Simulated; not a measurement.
# Li2O: computed property card

Li$_{2}$O:
```cif
data_Li8O4
_chemical_formula_sum 'O4 Li8'
_space_group_name_H-M_alt 'Fm-3m'
_space_group_IT_number 225
_space_group_name_Hall '-F 4 2 3'
_cell_length_a 4.49398
_cell_length_b 4.49398
_cell_length_c 4.49398
_cell_angle_alpha 90.000
_cell_angle_beta 90.000
_cell_angle_gamma 90.000
loop_
_atom_site_label
_atom_site_type_symbol
_atom_site_symmetry_multiplicity
_atom_site_Wyckoff_symbol
_atom_site_fract_x
_atom_site_fract_y
_atom_site_fract_z
_atom_site_occupancy
O1 O 4 a 0.00000 0.00000 0.00000 1
Li1 Li 8 c 0.25000 0.25000 0.25000 1
```
(The calculation used a cell of 3 atoms; values per cell refer to that cell.)

Space group Fm-3m (No. 225), anti-fluorite; conventional cell a = b = c = 4.494 Å, α = β = γ = 90.00°.

Method: LDA (plane waves, PAW). Structure relaxed to zero pressure with the same functional. Other levels are named where they apply.

Cell and energy:

```
Item                                                           Value
-----------------------------------------------------  -------------
Volume per atom                                              7.56 Å³
Density                                                   2.19 g/cm³
Formation energy from the elements (no fitted shifts)  -2.00 eV/atom
```

Electronic structure:

```
Item                                                                                              Value
--------------------------------------------  ---------------------------------------------------------
Band gap                                                                             4.96 eV (indirect)
Valence-band maximum                                                                               at Γ
Conduction-band minimum                                                     at X (3 equivalent valleys)
Smallest direct gap on the standard path                                                        5.88 eV
Electron effective mass                                          0.42, 0.42, 0.78 mₑ (principal values)
Hole effective mass, band 1 of 3 at the edge      1.6 along [100], 13 along [110], 3.9 along [111] (mₑ)
Hole effective mass, band 2 of 3 at the edge     1.6 along [100], 1.6 along [110], 3.9 along [111] (mₑ)
Hole effective mass, band 3 of 3 at the edge  0.97 along [100], 0.64 along [110], 0.57 along [111] (mₑ)
```

Mechanics:

```
Quantity                              Result
----------------------------------  --------
Bulk modulus (Birch–Murnaghan fit)  939 kbar
Pressure derivative B′                   3.9
```

Measured values beside these (the calculation is for a static lattice, so differences also hold thermal and zero-point effects unless the basis says static lattice):

```tsv
quantity	measured	LDA	basis and source
gap (eV)	8.00	4.96	temperature not stated; as given in arXiv:1807.05623
a (Å)	4.573	4.494	0 K or low temperature; a(T) extrapolated to 0 K; zero-point expansion not removed; as given in Alok Shukla, Michael Dolg, Peter Fulde et al., The Journal of Chemical Physics (1998), arXiv:cond-mat/9803380
B₀ (GPa)	89.0	93.9	0 K or low temperature; extrapolated to 0 K; zero-point effect not removed; as given in Alok Shukla, Michael Dolg, Peter Fulde et al., The Journal of Chemical Physics (1998), arXiv:cond-mat/9803380
```

The LDA relaxation kept the symmetry of its start. The references are the lowest solids computed at this level, not always the standard phases (solids in place of the gases).

Potentials: the later of the program's two PAW sets.
